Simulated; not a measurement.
A comparison from first-principles data. A high bulk conductivity rests on phonons with long mean free paths, and thin layers cut exactly those.

The reference row is cubic BN. Boundaries 50 nm apart add a scattering rate |v|/L to each mode. Flux 1 GW/m² across the layer.

Where the numbers come from: bulk κ: PBE, phonon Boltzmann equation with three-phonon and isotope scattering, 300 K, full solution, mean over directions; bulk κ by relaxation time, film κ, the median mean free path: PBE, phonon Boltzmann equation with three-phonon and isotope scattering, 300 K, relaxation-time approximation.

Runs started from generated or typed cells of the structure named: AlAs; PbS; cubic BN. Over 15 meV/atom above the lowest phase of their formula at hand: cubic BN (60 meV/atom, r²SCAN). Spin–orbit coupling is left out unless named.

| crystal | bulk κ (W/(m·K)) | bulk κ, relaxation time (W/(m·K)) | κ at 50 nm (W/(m·K)) | median mean free path (nm) | measured κ near 300 K (W/(m·K)) |
|---|---|---|---|---|---|
| SrO (rock salt) | 9.2 | 9.0 | 4.7 | 41 | – |
| NaF (rock salt) | 22 | 18 | 12 | 16 | – |
| RbCl (rock salt) | 1.8 | 1.7 | 1.2 | 9.8 | 2.80 |
| KBr (rock salt) | 2.6 | 2.4 | 1.7 | 12 | 3.40 |
| AlAs (zinc blende) | 89 | 89 | 17 | 300 | 98 |
| PbS (rock salt) | 1.5 | 1.2 | 1.1 | 1.4 | – |
| CdF2 (fluorite) | 2.8 | 2.2 | 2.0 | 1.5 | 4.30 |
| cubic BN, reference | 760 | 670 | 130 | 250 | 760 |
| SrCl2 (fluorite) | 2.1 | 1.9 | 1.5 | 4.7 | 2.30 |
| BaO (rock salt) | 2.2 | 1.9 | 1.6 | 1.9 | – |
| KI (rock salt) | 1.4 | 1.3 | 0.91 | 13 | 2.60 |

Definitions used: share kept = film value/bulk value, both by relaxation time; drop = flux × thickness/κ; relative value = κ_film/κ_film,ref.

Question: Work out share kept, temperature drop and relative film κ for KI.

Answer: 
1. share kept: 100 × 0.91/1.3 = 70 %
2. temperature drop: 1 GW/m² × 50 nm/0.91 = 55 K
3. relative film κ: 0.91/130 = 7.0e-3

Question: Put the candidates in order of relative film κ, highest first.

Answer: The same steps for every row:

| crystal | share kept (%) | temperature drop (K) | film κ (relative) |
|---|---|---|---|
| SrO (rock salt) | 52 | 11 | 0.036 |
| NaF (rock salt) | 67 | 4.2 | 0.092 |
| RbCl (rock salt) | 71 | 42 | 9.2e-3 |
| KBr (rock salt) | 71 | 29 | 0.0131 |
| AlAs (zinc blende) | 19 | 2.9 | 0.131 |
| PbS (rock salt) | 92 | 45 | 8.5e-3 |
| CdF2 (fluorite) | 91 | 25 | 0.0154 |
| cubic BN, reference | 19 | 0.38 | 1.00 |
| SrCl2 (fluorite) | 79 | 33 | 0.0115 |
| BaO (rock salt) | 84 | 31 | 0.0123 |
| KI (rock salt) | 70 | 55 | 7.0e-3 |

By relative film κ (highest first): cubic BN (1.00 ± 0.18), AlAs (0.131 ± 0.024), NaF (0.092 ± 0.017), SrO (0.036 ± 0.0065), CdF2 (0.0154 ± 0.0028) ≈ KBr (0.0131 ± 0.0024) ≈ BaO (0.0123 ± 0.0022) ≈ SrCl2 (0.0115 ± 0.0021) ≈ RbCl (9.2e-3 ± 0.0017) ≈ PbS (8.5e-3 ± 0.0015) ≈ KI (7.0e-3 ± 0.0013). The ± follows from allowances picked for this note (film κ 15 %, 10 % for the model), carried to first order and added in quadrature, each row's own inputs moving alone; ≈ joins neighbours closer than their two ± added in quadrature. On this figure 0 of 10 candidates do clearly better than the reference.

Question: How does bulk κ vary with the median mean free path across these crystals?

Answer: Bulk κ rises with the median mean free path in these rows (rank correlation 0.66 over 11 rows). The usual reason: κ is heat capacity times speed times path, and the path varies most.

Bulk κ, computed minus measured: RbCl −36 %, KBr −24 %, AlAs −9 %, CdF2 −35 %, cubic BN 0 %, SrCl2 −9 %, KI −46 %. The miss passes 2.5 times the allowance (10 % at least for gaps, and where none is set) for KI; the cause may lie in the method, in the phase or state computed, or in the measured entry.

Four-phonon, defect and interface scattering are left out, and supercells and meshes follow a common rule, not a convergence test for each crystal. The rows are a sample and no shortlist: familiar crystals first, some related and some not, whatever their agreement with measurement; tables with many equal figures were not kept. As a rule kept out of such tables: 4f compounds, open-shell compounds run without a Hubbard term, cells found unstable in the tests at hand, cells close to a higher symmetry, and runs set to a pressure or over 12 % in volume from the crystal's fullest run. A dash marks a value that is not given here.

A measured value of the kinds listed is shown where the reference table holds a checked lead value of that kind for the structure, not marked there as doubtful, approximate or recalled, whatever its agreement with ours; values from the Materials Project, the COD, web pages and sources after 2024 are not used, and direct gaps only where our runs find the gap direct. Measured values: RbCl κ (lattice; room temperature; 300 K), KBr κ (lattice; room temperature; 300 K), AlAs κ (lattice; room temperature; 300 K), cubic BN κ (lattice; room temperature; 300 K), KI κ (lattice; room temperature; 300 K), as given in Toher et al. 2017, arXiv:1611.05714. CdF2 κ (lattice; room temperature; 300 K), SrCl2 κ (lattice; room temperature; 300 K), as given in arXiv:1611.05481. Differences from them hold thermal and zero-point effects unless the basis says static lattice.
